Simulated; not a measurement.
# SiPNH+ (triplet): trial inputs and their diagnosis

2 inputs are run for SiPNH+ (triplet) as typed; the log has to tell whether the result can be used and what must change.

Computed with an electronic-structure code, Gaussian basis. Level: the settings change from run to run.

27 further runs of the same task are left out: 2 for a known fault of the program, 11 that didn't finish, 14 set aside as unsound or not needed. Runs told in other sessions of the task aren't counted.

## (1) What is computed

The geometry is a PBE0/def2-TZVP stationary point (not a proven minimum) of the parent state, kept for this charge and spin.

4 atoms, charge 1, spin multiplicity 3.

Atoms are counted from 1 here; the program's logs count them from 0.

Bond lengths: P1–N2 1.637 Å, P1–H4 1.435 Å, N2–Si3 1.581 Å. Angles: N2–P1–H4 98.3°, P1–N2–Si3 172.7°.

## (2) Attempt 1

Contents of in.yaml:

```yaml
crystal:
  periodic: [false, false, false]
  atoms:
    - {symbol: P, position_ang: [0.000000, -0.087651, 1.520772]}
    - {symbol: N, position_ang: [0.000000, 0.068024, -0.109044]}
    - {symbol: Si, position_ang: [0.000000, 0.015891, -1.689645]}
    - {symbol: H, position_ang: [0.000000, 1.305416, 1.863064]}
basis:
  gaussian: {orbitals: 6-31G}
total_charge: 1
correlation: {active_space: {window: {electrons: 4, orbitals: 4}}}
magnetization: {spin_polarized: true, initial_magnetization: 2}
```

Run with:

```bash
$ dft run in.yaml --threads 1 --pin off --events-out ev --progress --plain --max-ram 2393MiB
```

Log:

```text
Error: invalid value for `correlation.active_space`: it starts from restricted Hartree–Fock orbitals; set hamiltonian.xc: hf without magnetization.spin_polarized
```

Run time: 0.03 s. Hardware: 1 thread of Arm Neoverse V1, shared host.

Diagnosis: The run was refused. An active space is asked on unrestricted orbitals. Fix: drop spin_polarized: true.

## (3) Attempt 2

Contents of in.yaml:

```yaml
crystal:
  periodic: [false, false, false]
  atoms:
    - {symbol: P, position_ang: [0.000000, -0.087651, 1.520772]}
    - {symbol: N, position_ang: [0.000000, 0.068024, -0.109044]}
    - {symbol: Si, position_ang: [0.000000, 0.015891, -1.689645]}
    - {symbol: H, position_ang: [0.000000, 1.305416, 1.863064]}
basis:
  gaussian: {orbitals: 6-31G}
total_charge: 1
magnetization: {spin_polarized: false, initial_magnetization: 2}
correlation: {method: fic_mrcisd_q, electrons: outside_noble_gas, active_space: {window: {electrons: 4, orbitals: 4}, states: [{multiplicity: 3, irrep: 12, weights: [1]}]}}
accuracy: high
```

The command is unchanged.

Log:

```text
Functional definition: HF
  name "HF"
  cite "Fock, Z. Phys. 61, 126 (1930) doi:10.1007/BF01340294"
  parent pbe
  exchange = exact_x
  correlation = 0
the irreps are read with x along [0.000, 1.000, 0.000], y along [0.000, 0.000, 1.000] and z along [1.000, 0.000, 0.000] of the geometry given
827 factors; integrals over basis functions are off by at most 3.9e-9 eV
mean field evaluation 1: about -18611.0370 eV, gradient 5.5e1 eV
mean field evaluation 2: about -18611.0470 eV, gradient 5.5e1 eV
mean field evaluation 4: about -18618.5978 eV, gradient 7.4e0 eV
mean field evaluation 8: about -18618.8217 eV, gradient 2.7e-1 eV
mean field evaluation 16: about -18618.8231 eV, gradient 1.6e-8 eV
mean field evaluation 32: about -18617.4032 eV, gradient 2.5e-2 eV
mean field evaluation 64: about -18617.3768 eV, gradient 1.9e0 eV
mean field -18618.82306354 eV, -684.2291272937 hartree, gradient 1.6e-8 eV, S^2 2.000000; 9 other end points of the search recorded, 0 dependent functions left out
reference -18618.82306354 eV, -684.2291272937 hartree; 19, 17 occupied and 18, 20 virtual orbitals, 827 factors
Error: the irrep 12 is not accepted for these orbitals, which take A', A'', or 1 to 2
```

Run time: 1.8 s. Hardware: 1 thread of Arm Neoverse V1, shared host.

**Diagnosis.** The run stopped with an error. The symmetry label isn't among those of the (sub)group in which the program labels its orbitals. Cure: name an irrep that the log lists.

## (4) How the runs ended

```
attempt                level                ended                                                                                            cause    time
      1    CASSCF(4,4)/6-31G              refused                                                an active space is asked on unrestricted orbitals  0.03 s
      2  MRCISD+Q(4,4)/6-31G  stopped by an error  the symmetry label isn't among those of the (sub)group in which the program labels its orbitals   1.8 s
```

1 refused, 1 stopped by an error.
